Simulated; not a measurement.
**H₂F (doublet): correlated methods under varied settings at distance H1–H2 along a hydrogen transfer = 0.815 Å**

What do other methods and options give for H₂F (doublet) at this geometry, and how long do they take?

Program: an electronic-structure code, Gaussian basis. Level of theory: the settings change from run to run. These are calculated values, not measurements.

8 further runs of the same task are left out: 1 for a mislabelled method, 6 that didn't finish, 1 set aside as unsound or not needed.

**1. The geometry**

The geometry derives from fragments relaxed apart (PBE0/def2-TZVP) and kept rigid, so it is no stationary point. A hydrogen atom is moved between rigid fragments.

3 atoms, charge 0, spin multiplicity 2.

Atoms are counted from 1 here; the program's logs count them from 0.

Bond lengths: H1–H2 0.815 Å.

**2. HF/cc-pVDZ**

in.yaml

```yaml
crystal:
  periodic: [false, false, false]
  atoms:
    - {symbol: H, position_ang: [0.000000, 0.000000, -0.983667]}
    - {symbol: H, position_ang: [0.000000, 0.000000, -0.168667]}
    - {symbol: F, position_ang: [0.000000, 0.000000, 1.152333]}
basis:
  gaussian: {orbitals: cc-pVDZ}
magnetization: {spin_polarized: true, initial_magnetization: 1}
hamiltonian: {xc: hf}
accuracy: high
scf: {lower_state_search: full}
output: {orbitals: {seedname: orbitals}}
```

Run with:

```console
$ dft run in.yaml --threads 1 --pin off --events-out ev --progress --plain --max-ram 2393MiB
```

The program printed:

```text
Functional definition: HF
  name "HF"
  cite "Fock, Z. Phys. 61, 126 (1930) doi:10.1007/BF01340294"
  parent pbe
  exchange = exact_x
  correlation = 0
387 factors; integrals over basis functions are off by at most 2.6e-9 eV
mean field evaluation 1: about -2731.8856 eV, gradient 1.6e1 eV
mean field evaluation 2: about -2731.8859 eV, gradient 1.6e1 eV
mean field evaluation 4: about -2733.7001 eV, gradient 3.8e0 eV
mean field evaluation 8: about -2734.0385 eV, gradient 1.2e-1 eV
mean field evaluation 16: about -2733.4149 eV, gradient 7.1e0 eV
mean field evaluation 32: about -2731.7647 eV, gradient 2.2e1 eV
mean field evaluation 64: about -2733.2627 eV, gradient 6.6e-4 eV
mean field evaluation 96: about -2726.7010 eV, gradient 8.5e0 eV
mean field -2734.03883408 eV, -100.4740739543 hartree, gradient 2.0e-8 eV, S^2 0.781901; 6 other end points of the search recorded, 0 dependent functions left out
reference -2734.03883408 eV, -100.4740739543 hartree; 6, 5 occupied and 18, 19 virtual orbitals, 387 factors
Total energy: -2734.03883408 eV, -100.4740739543 hartree
```

Run time: 0.15 s. Hardware: 1 thread of Arm Neoverse V2, shared host.

From the report: ⟨S²⟩ of the determinant 0.782 (pure doublet: 0.75).

**3. BCCD(T) on UHF/def2-mTZVP**

in.yaml

```yaml
crystal:
  periodic: [false, false, false]
  atoms:
    - {symbol: H, position_ang: [0.000000, 0.000000, -0.983667]}
    - {symbol: H, position_ang: [0.000000, 0.000000, -0.168667]}
    - {symbol: F, position_ang: [0.000000, 0.000000, 1.152333]}
basis:
  gaussian: {orbitals: def2-mTZVP}
magnetization: {spin_polarized: true, initial_magnetization: 1}
correlation: {method: bccd_t, electrons: outside_noble_gas}
output: {forces: true}
```

Same command.

The program printed (excerpt; [...] marks lines left out):

```text
Functional definition: HF
  name "HF"
  cite "Fock, Z. Phys. 61, 126 (1930) doi:10.1007/BF01340294"
  parent pbe
[...]
220 factors; integrals over basis functions are off by at most 1.0e-3 eV
[...]
mean field -2734.97021212 eV, -100.5083014659 hartree, gradient 3.5e-6 eV, S^2 0.787295; 7 other end points of the search recorded, 0 dependent functions left out
determinant -2734.97021212 eV, -100.5083014659 hartree, with singles and doubles -2740.49835269 eV, -100.7114568849 hartree
determinant -2734.12498423 eV, -100.4772399139 hartree, with singles and doubles -2739.07284438 eV, -100.6590704208 hartree
1 core orbitals not correlated: weight in the atoms' cores, before any rotation towards them, 1.000 or more for the frozen orbitals, at most 0.000 for the correlated occupied ones
reference -2734.97021212 eV, -100.5083014659 hartree; 5, 4 occupied and 19, 20 virtual orbitals, 220 factors
second order -4.95530574 eV of doubles, -0.00000000 eV of singles
cycle   1  -5.50110055 eV  change    2.7e-2 eV  update   1.5e-2
[...]
cycle  12  -5.50494649 eV  change    8.9e-8 eV  update   2.6e-7
perturbative correction -0.12377589 eV, -0.0045486801 hartree
[...]
Total energy: -2740.59893450 eV, -100.7151531981 hartree
Atom 0 at     0.000000     0.000000    -0.983667 Å, force    -0.000000     0.000000    -0.469453 eV/Å
Atom 1 at     0.000000     0.000000    -0.168667 Å, force    -0.000000     0.000000     1.091490 eV/Å
Atom 2 at     0.000000     0.000000     1.152333 Å, force    -0.000000    -0.000000    -0.622036 eV/Å
Dipole moment:    -0.000000    -0.000000    -0.323296 e Å
```

Wall time 0.97 s (1 thread of Arm Neoverse V2, shared host).

From the report: ⟨S²⟩ of the determinant 0.787 (pure doublet: 0.75); correlation -5.6287 eV; largest double amplitude 0.08.

**4. NEVPT4(SD)(5,6)/def2-SVP**

in.yaml

```yaml
crystal:
  periodic: [false, false, false]
  atoms:
    - {symbol: H, position_ang: [0.000000, 0.000000, -0.983667]}
    - {symbol: H, position_ang: [0.000000, 0.000000, -0.168667]}
    - {symbol: F, position_ang: [0.000000, 0.000000, 1.152333]}
basis:
  gaussian: {orbitals: def2-SVP}
magnetization: {spin_polarized: false, initial_magnetization: 1}
correlation: {method: fic_nevpt4_sd, electrons: outside_noble_gas, active_space: {window: {electrons: 5, orbitals: 6}}}
```

Same command.

The program printed:

```text
Functional definition: HF
  name "HF"
  cite "Fock, Z. Phys. 61, 126 (1930) doi:10.1007/BF01340294"
  parent pbe
  exchange = exact_x
  correlation = 0
232 factors; integrals over basis functions are off by at most 1.1e-3 eV
mean field evaluation 1: about -2728.8009 eV, gradient 2.2e1 eV
mean field evaluation 2: about -2728.8011 eV, gradient 2.2e1 eV
mean field evaluation 4: about -2730.8124 eV, gradient 5.7e0 eV
mean field evaluation 8: about -2731.2954 eV, gradient 2.6e-1 eV
mean field evaluation 16: about -2730.5367 eV, gradient 6.5e0 eV
mean field evaluation 32: about -2731.2963 eV, gradient 1.2e-1 eV
mean field -2731.29631131 eV, -100.3732881016 hartree, gradient 2.1e-6 eV, S^2 0.750000; 7 other end points of the search recorded, 0 dependent functions left out
reference -2731.29631131 eV, -100.3732881016 hartree; 6, 5 occupied and 18, 19 virtual orbitals, 232 factors
state -2732.81743951 eV, -100.4291885317 hartree
state -2732.81743951 eV, -100.4291885317 hartree; corrected -2737.13707299 eV, -100.5879321342 hartree
Total energy: -2737.13707299 eV, -100.5879321342 hartree
```

Wall time 1.3 s (1 thread of Arm Neoverse V2, shared host).

From the report: 300 determinants; active occupations 1.99, 1.96, 1.00, 0.04, 0.01, 0.00.

**5. The runs in one table**

| level | correlated | functions | energy (eV) | time |
| --- | --- | --- | --- | --- |
| HF/cc-pVDZ |  | 24 | -2734.0388 | 0.15 s |
| BCCD(T) on UHF/def2-mTZVP | outside noble gas | 25 | -2740.5989 | 0.97 s |
| NEVPT4(SD)(5,6)/def2-SVP | outside noble gas | 24 | -2737.1371 | 1.3 s |

**6. Outcome**

| quantity | value |
| --- | --- |
| runs | 3 |
| quickest | HF/cc-pVDZ, 0.15 s |
| slowest | NEVPT4(SD)(5,6)/def2-SVP, 1.3 s |

In words: Total energies in different bases, with other cores or another treatment of relativity can't be set against each other. NEVPT4(SD)(5,6)/def2-SVP took 8 times as long as HF/cc-pVDZ; the jobs differ in more than the method.
